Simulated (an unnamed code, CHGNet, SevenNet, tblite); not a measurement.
## How well does each level of theory give the elastic constant C11 of zinc-blende BAs?

Reference value: 285 GPa (measured, room temperature, no zero-point or thermal correction; as tabulated in Kang et al. (2019), arXiv:1911.11281).

```tsv
level (code)	value (GPa)	cell (Å³/atom)
GFN1-xTB (tblite)	289	13.09
CHGNet 0.3.0 (CHGNet)	?	14.23
SevenNet-0 (SevenNet)	188	13.96
SevenNet-l3i5 (SevenNet)	187	14.00
LDA (unnamed code)	290	13.25
PBE (unnamed code)	?	13.90
PBEsol (unnamed code)	278	13.55
PBE-D3(BJ) (unnamed code)	279	13.52
r²SCAN (unnamed code)	289	13.68
HSE06 (unnamed code)	296	13.58
PBE0 (unnamed code)	297	13.57
```

What belongs in the gaps?


- CHGNet 0.3.0 (CHGNet), value (GPa): 148
- PBE (unnamed code), value (GPa): 267

Differences against the reference: GFN1-xTB +1.4 %, CHGNet 0.3.0 -48 %, SevenNet-0 -34 %, SevenNet-l3i5 -34 %, LDA +1.8 %, PBE -6.3 %, PBEsol -2.5 %, PBE-D3(BJ) -2.1 %, r²SCAN +1.4 %, HSE06 +3.9 %, PBE0 +4.2 %.

The reference is not for a static lattice or low temperature, so close values are not ranked against it. Off by more than 25 % (a bound picked here): CHGNet 0.3.0 (-48 %), SevenNet-0 (-34 %), SevenNet-l3i5 (-34 %).

The reference has no zero-point or thermal correction, while the calculations are for a static lattice, so the differences are not the levels' errors alone. A static lattice is as a rule stiffer than a warm one, by over a tenth in soft solids.  GFN1-xTB: the method was fitted mainly to molecules. GFN1-xTB: the run uses a supercell at the zone centre in place of a k mesh. PBE-D3(BJ): the dispersion coefficients are held fixed in the derivatives. Each level is taken at its own relaxed cell. Cutoffs and k meshes differ between the levels. The unnamed code's density-functional and Hartree–Fock values are scalar-relativistic unless marked +SOC, with PAW data made under PBE.

Machine-learned potentials (CHGNet 0.3.0, SevenNet-0, SevenNet-l3i5) are trained on DFT data, which may include these solids.

Differences are worked out from the printed values.
